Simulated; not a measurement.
# How well does each level of theory give the magnetic moment of fcc Ni?

Reference value: 0.57 μB (measured, temperature not stated, spin, per atom, our sources range from 0.52 to 0.57; as tabulated in Ekholm et al. (2018), arXiv:1806.11289).

```
level (code)                   value (μB)  cell (Å³/atom)
-----------------------------  ----------  --------------
LDA                          ___           10.03
PBE                         0.64           10.89
RPBE                         ___           10.94
rVV10                       0.62           11.08
r²SCAN                      0.73           10.52
r²SCAN-D4                   0.72           10.43
B3LYP (VWN-RPA form)         ___           11.18
r²SCANh                     0.83           10.53
Hartree–Fock                1.65           10.53
```

**Question.** Complete the blanks.

**Answer.** 
- LDA, value (μB): 0.58
- RPBE, value (μB): 0.65
- B3LYP (VWN-RPA form), value (μB): 0.78

Differences against the reference: LDA +0.01 μB, PBE +0.07 μB, RPBE +0.08 μB, rVV10 +0.05 μB, r²SCAN +0.16 μB, r²SCAN-D4 +0.15 μB, B3LYP (VWN-RPA form) +0.21 μB, r²SCANh +0.26 μB, Hartree–Fock +1.08 μB.

Once the reference is moved by up to 0.10 μB (a margin picked here for doubts on the reference and the settings, and for temperature and zero-point motion) and values within 0.02 μB count as equal, the nearest can be LDA (+0.01 μB), rVV10 (+0.05 μB), PBE (+0.07 μB) or RPBE (+0.08 μB). Farthest off among them: Hartree–Fock (+1.08 μB).

Computed moments are spin moments: for ferromagnetic elements the cell's total per atom, else within a sphere about the site; measured ones can hold an orbital part. Other magnetic orders were not compared. Spin-polarised runs: LDA (parallel moments), PBE (parallel moments), RPBE (parallel moments), rVV10 (parallel moments), r²SCAN (parallel moments), r²SCAN-D4 (parallel moments), B3LYP (VWN-RPA form) (parallel moments), r²SCANh (parallel moments), Hartree–Fock (parallel moments). r²SCANh, Hartree–Fock: exact exchange on metals is sensitive to the k mesh and can open a false gap. Hartree–Fock: the PAW data were made under another functional than the one run. Values are at the level's own equilibrium cell; RPBE at the measured cell; r²SCANh at the r²SCAN cell; Hartree–Fock at the r²SCAN cell. Cutoffs and k meshes differ between the levels. The program's density-functional and Hartree–Fock values are scalar-relativistic unless marked +SOC, with PAW data made under PBE.

Differences are worked out from the printed values.
